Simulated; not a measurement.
# C2H2N2O: one molecule under many settings, part 2 of 2

Gaussian basis; the settings change from run to run. Earlier steps stand in the parts before.

### 7 rPW86-PBE/STO-3G

This run has atoms shaken by 0.03 Å, density fitting with cc-pVTZ-jkfit, D3(BJ) dispersion, the search for lower states set to off.

in.yaml

```yaml
crystal:
  periodic: [false, false, false]
  atoms:
    - {symbol: C, position_ang: [-0.204392, 0.749689, 0.779776]}
    - {symbol: N, position_ang: [-1.057867, 0.696751, -0.231418]}
    - {symbol: N, position_ang: [-0.703826, -0.336161, -1.070370]}
    - {symbol: C, position_ang: [0.368271, -0.742593, -0.570793]}
    - {symbol: O, position_ang: [0.784496, -0.234929, 0.568105]}
    - {symbol: H, position_ang: [-0.165067, 1.303816, 1.561231]}
    - {symbol: H, position_ang: [1.020292, -1.549300, -0.959086]}
basis:
  gaussian: {orbitals: STO-3G, fitting: {mean_field: cc-pVTZ-jkfit}}
hamiltonian: {xc: {name: rPW86-PBE}, dispersion: d3bj}
scf: {lower_state_search: off}
```

On the command line:

```bash
$ dft run in.yaml --threads 2 --pin off --events-out ev --progress --plain --max-ram 32768MiB --backend cpu
```

Output:

```text
Functional definition: rPW86-PBE
  name "rPW86-PBE"
  cite "Murray, Lee & Langreth, J. Chem. Theory Comput. 5, 2754 (2009) doi:10.1021/ct900365q"
  cite "Perdew, Burke & Ernzerhof, Phys. Rev. Lett. 77, 3865 (1996) doi:10.1103/PhysRevLett.77.3865"
  parent pbe
  exchange = rpw86_x
  correlation = pbe_c
these checks for a lower state are left out or cut short: stability, starts, cluster_reference, orbital_swaps, neighbouring_geometries, increment
455 factors; integrals over basis functions are off by at most 8.1e-4 eV
mean field evaluation 1: about -7048.2300 eV, gradient 3.2e1 eV
mean field evaluation 2: about -7021.1044 eV, gradient 1.1e2 eV
mean field evaluation 4: about -7051.1284 eV, gradient 7.6e0 eV
mean field evaluation 8: about -7051.2808 eV, gradient 5.5e-2 eV
mean field evaluation 16: about -7051.2808 eV, gradient 1.2e-6 eV
mean field -7051.28077010 eV, -259.1297887715 hartree, gradient 1.2e-6 eV, S^2 0.000000; 0 other end points of the search recorded, 0 dependent functions left out
reference -7051.28081995 eV, -259.1297906034 hartree; 18, 18 occupied and 9, 9 virtual orbitals, 455 factors
Total energy: -7051.40314649 eV, -259.1342860208 hartree
Checks for a lower state left out: stability, starts, cluster_reference, orbital_swaps, neighbouring_geometries, increment
```

Run time: 0.56 s. Hardware: 2 threads of AMD EPYC 7R13, shared host.

### 8 LC-wPBE/def2-SVPD

This run has density fitting with def2-universal-jkfit, high accuracy.

in.yaml

```yaml
crystal:
  periodic: [false, false, false]
  atoms:
    - {symbol: C, position_ang: [-0.220075, 0.735777, 0.717496]}
    - {symbol: N, position_ang: [-1.096728, 0.696670, -0.216746]}
    - {symbol: N, position_ang: [-0.686383, -0.305269, -1.082046]}
    - {symbol: C, position_ang: [0.398735, -0.775004, -0.587349]}
    - {symbol: O, position_ang: [0.766435, -0.168247, 0.558276]}
    - {symbol: H, position_ang: [-0.185007, 1.382727, 1.578831]}
    - {symbol: H, position_ang: [1.023023, -1.566644, -0.968462]}
basis:
  gaussian: {orbitals: def2-SVPD, fitting: {mean_field: def2-universal-jkfit}}
hamiltonian: {xc: {name: LC-wPBE}}
accuracy: high
output: {forces: true}
```

Same command.

Output:

```text
Functional definition: LC-wPBE
  name "LC-wPBE"
  cite "Vydrov & Scuseria, J. Chem. Phys. 125, 234109 (2006) doi:10.1063/1.2409292"
  cite "Heyd & Scuseria, J. Chem. Phys. 120, 7274 (2004) doi:10.1063/1.1668634"
  cite "Ernzerhof & Perdew, J. Chem. Phys. 109, 3313 (1998) doi:10.1063/1.476928"
  cite "Perdew, Burke & Ernzerhof, Phys. Rev. Lett. 77, 3865 (1996) doi:10.1103/PhysRevLett.77.3865"
  parent pbe
  parameter omega = 0.4/bohr
  exchange = pbe_x_sr(omega) + exact_x_lr(omega)
  correlation = pbe_c
417 factors; integrals over basis functions are off by at most 2.2e-1 eV
417 factors; integrals over basis functions are off by at most 2.3e-4 eV
mean field evaluation 1: about -7119.7846 eV, gradient 3.5e1 eV
mean field evaluation 2: about -7120.2733 eV, gradient 3.5e1 eV
mean field evaluation 4: about -7122.5121 eV, gradient 2.9e0 eV
mean field evaluation 8: about -7122.5348 eV, gradient 4.3e-2 eV
mean field evaluation 16: about -7122.5348 eV, gradient 7.2e-6 eV
mean field -7122.53477243 eV, -261.7483250592 hartree, gradient 2.7e-8 eV, S^2 0.000000; 0 other end points of the search recorded, 0 dependent functions left out
the calculation of the forces begins
reference -7122.53477243 eV, -261.7483250592 hartree; 18, 18 occupied and 101, 101 virtual orbitals, 417 factors
Total energy: -7122.53477243 eV, -261.7483250592 hartree
Atom 0 at    -0.220075     0.735777     0.717496 Å, force    -0.017280    -0.146055    -0.204663 eV/Å
Atom 1 at    -1.096728     0.696670    -0.216746 Å, force     0.255407    -0.286807    -0.107588 eV/Å
Atom 2 at    -0.686383    -0.305269    -1.082046 Å, force     0.048595     0.220018     0.328975 eV/Å
Atom 3 at     0.398735    -0.775004    -0.587349 Å, force    -0.152740     0.183439     0.080733 eV/Å
Atom 4 at     0.766435    -0.168247     0.558276 Å, force    -0.291874     0.064122    -0.212618 eV/Å
Atom 5 at    -0.185007     1.382727     1.578831 Å, force    -0.013862     0.209288     0.253368 eV/Å
Atom 6 at     1.023023    -1.566644    -0.968462 Å, force     0.171753    -0.244005    -0.138206 eV/Å
Dipole moment:     0.544052    -0.119417     0.396275 e Å
```

It took 2.8 s on 2 threads of AMD EPYC 7R13, shared host.

Largest force 0.399 eV/Å, dipole 3.28 D.

### 9 rPW86-PBE/cc-pVTZ-DK

This run has multiplicity 3, D3(BJ) dispersion.

in.yaml, as its differences from that of step 8:

```diff
@@ -11,5 +11,5 @@
 basis:
-  gaussian: {orbitals: def2-SVPD, fitting: {mean_field: def2-universal-jkfit}}
-hamiltonian: {xc: {name: LC-wPBE}}
-accuracy: high
+  gaussian: {orbitals: cc-pVTZ-DK}
+magnetization: {spin_polarized: true, initial_magnetization: 2}
+hamiltonian: {xc: {name: rPW86-PBE}, dispersion: d3bj}
 output: {forces: true}
```

The command is unchanged.

Output:

```text
Functional definition: rPW86-PBE
  name "rPW86-PBE"
  cite "Murray, Lee & Langreth, J. Chem. Theory Comput. 5, 2754 (2009) doi:10.1021/ct900365q"
  cite "Perdew, Burke & Ernzerhof, Phys. Rev. Lett. 77, 3865 (1996) doi:10.1103/PhysRevLett.77.3865"
  parent pbe
  exchange = rpw86_x
  correlation = pbe_c
973 factors; their error is unknown
mean field evaluation 1: about -7142.3494 eV, gradient 3.8e1 eV
mean field evaluation 2: about -7134.9821 eV, gradient 5.6e1 eV
mean field evaluation 4: about -7147.9569 eV, gradient 4.7e0 eV
mean field evaluation 8: about -7148.0421 eV, gradient 2.0e-1 eV
mean field evaluation 16: about -7148.0221 eV, gradient 3.6e-3 eV
mean field evaluation 32: about -7148.0230 eV, gradient 9.1e-6 eV
mean field evaluation 64: about -7145.3669 eV, gradient 5.8e0 eV
mean field evaluation 96: about -7142.4732 eV, gradient 2.7e1 eV
mean field evaluation 128: about -7147.3580 eV, gradient 4.9e-1 eV
mean field -7148.02304385 eV, -262.6850017573 hartree, gradient 7.1e-6 eV, S^2 2.007531; 16 other end points of the search recorded, 0 dependent functions left out
the calculation of the forces begins
reference -7148.02312191 eV, -262.6850046261 hartree; 19, 17 occupied and 159, 161 virtual orbitals, 973 factors
Total energy: -7148.14547145 eV, -262.6895008888 hartree
Relativity: scalar
Atom 0 at    -0.220075     0.735777     0.717496 Å, force     2.305760     2.065047     4.621523 eV/Å
Atom 1 at    -1.096728     0.696670    -0.216746 Å, force    -3.818960    -2.236309    -6.560185 eV/Å
Atom 2 at    -0.686383    -0.305269    -1.082046 Å, force    -6.532274     4.387906    -0.839575 eV/Å
Atom 3 at     0.398735    -0.775004    -0.587349 Å, force     4.494678    -3.277960     0.007362 eV/Å
Atom 4 at     0.766435    -0.168247     0.558276 Å, force     3.665785    -0.994459     2.889888 eV/Å
Atom 5 at    -0.185007     1.382727     1.578831 Å, force    -0.068409     0.054554    -0.036422 eV/Å
Atom 6 at     1.023023    -1.566644    -0.968462 Å, force    -0.046580     0.001221    -0.082592 eV/Å
Dipole moment:     0.374549    -0.062282     0.249742 e Å
```

Run time: 45 s. Hardware: 2 threads of AMD EPYC 7R13, shared host; peak memory 0.58 GiB.

Largest force 7.914 eV/Å, dipole 2.18 D, ⟨S²⟩ 2.008.

### 10 CAM-B3LYP/cc-pVTZ-DK

in.yaml, as its differences from that of step 9:

```diff
@@ -12,4 +12,2 @@
   gaussian: {orbitals: cc-pVTZ-DK}
-magnetization: {spin_polarized: true, initial_magnetization: 2}
-hamiltonian: {xc: {name: rPW86-PBE}, dispersion: d3bj}
-output: {forces: true}
+hamiltonian: {xc: {name: CAM-B3LYP}}
```

The command is unchanged.

Output:

```text
Functional definition: CAM-B3LYP
  name "CAM-B3LYP"
  cite "Yanai, Tew & Handy, Chem. Phys. Lett. 393, 51 (2004) doi:10.1016/j.cplett.2004.06.011"
  cite "Iikura, Tsuneda, Yanai & Hirao, J. Chem. Phys. 115, 3540 (2001) doi:10.1063/1.1383587"
  cite "Becke, Phys. Rev. A 38, 3098 (1988) doi:10.1103/PhysRevA.38.3098"
  cite "Lee, Yang & Parr, Phys. Rev. B 37, 785 (1988) doi:10.1103/PhysRevB.37.785"
  cite "Vosko, Wilk & Nusair, Can. J. Phys. 58, 1200 (1980) doi:10.1139/p80-159"
  parameter alpha = 0.19
  parameter beta = 0.46
  parameter omega = 0.33/bohr
  parameter ac = 0.81
  # Exact exchange under (alpha + beta erf(omega r))/r, Becke's under what is left of 1/r.
  exchange = (1 - alpha - beta)*b88_x + beta*b88_x_sr(omega) + alpha*exact_x + beta*exact_x_lr(omega)
  correlation = (1 - ac)*vwn5_c + ac*lyp_c
973 factors; their error is unknown
219 factors; integrals over basis functions are off by at most 9.8e-6 eV
mean field evaluation 1: about -7131.9805 eV, gradient 4.3e1 eV
mean field evaluation 2: about -7130.8939 eV, gradient 4.9e1 eV
mean field evaluation 4: about -7135.4720 eV, gradient 3.8e0 eV
mean field evaluation 8: about -7135.5008 eV, gradient 6.4e-2 eV
mean field evaluation 16: about -7135.4886 eV, gradient 6.5e-5 eV
mean field -7135.48863282 eV, -262.2243706481 hartree, gradient 6.5e-5 eV, S^2 0.000000; 0 other end points of the search recorded, 0 dependent functions left out
reference -7135.48873058 eV, -262.2243742407 hartree; 18, 18 occupied and 160, 160 virtual orbitals, 973 factors
Total energy: -7135.48873058 eV, -262.2243742407 hartree
Relativity: scalar
```

Run time: 2.7 s. Hardware: 2 threads of AMD EPYC 7R13, shared host; peak memory 0.42 GiB.

### 11 All runs side by side

| level | charge | multiplicity | geometry | functions | energy (eV) | time |
| --- | --- | --- | --- | --- | --- | --- |
| B3LYP/6-31G* | 0 | 3 | relaxed | 79 | -7126.960 | 0.75 s |
| PBEsol/def2-SVP | 0 | 1 | shaken | 80 | -7092.378 | 2.4 s |
| wPBEh/def2-SVP | 0 | 1 | relaxed | 80 | -7119.393 | 1.3 s |
| SVWN5/STO-3G | -1 | 2 | shaken | 27 | -6976.159 | 1.2 s |
| SPW92/pcseg-2 | 0 | 1 | relaxed | 178 | -7077.730 | 1.9 s |
| rPW86-PBE/STO-3G | 0 | 1 | shaken | 27 | -7051.403 | 0.56 s |
| LC-wPBE/def2-SVPD | 0 | 1 | relaxed | 119 | -7122.535 | 2.8 s |
| rPW86-PBE/cc-pVTZ-DK | 0 | 3 | relaxed | 178 | -7148.145 | 45 s |
| CAM-B3LYP/cc-pVTZ-DK | 0 | 1 | relaxed | 178 | -7135.489 | 2.7 s |

### 12 What came out

The summary covers parts 1 to 2.

| quantity | value |
| --- | --- |
| runs | 9 |
| quickest | rPW86-PBE/STO-3G, 0.56 s |
| slowest | rPW86-PBE/cc-pVTZ-DK, 45 s |
| spread of total energies, same state and geometry | 57.8 eV |
| dipole, same state and geometry | 3.25 to 3.28 D |

What this shows: rPW86-PBE/cc-pVTZ-DK took 80 times as long as rPW86-PBE/STO-3G. The jobs differ in tasks and options as well as level. The totals spread over 58 eV; they can't be compared across methods or bases. At the PBE0-D4/def2-TZVP geometry and in the same state, runs without warnings or point charges leave forces up to 0.41 eV/Å (SPW92/pcseg-2).
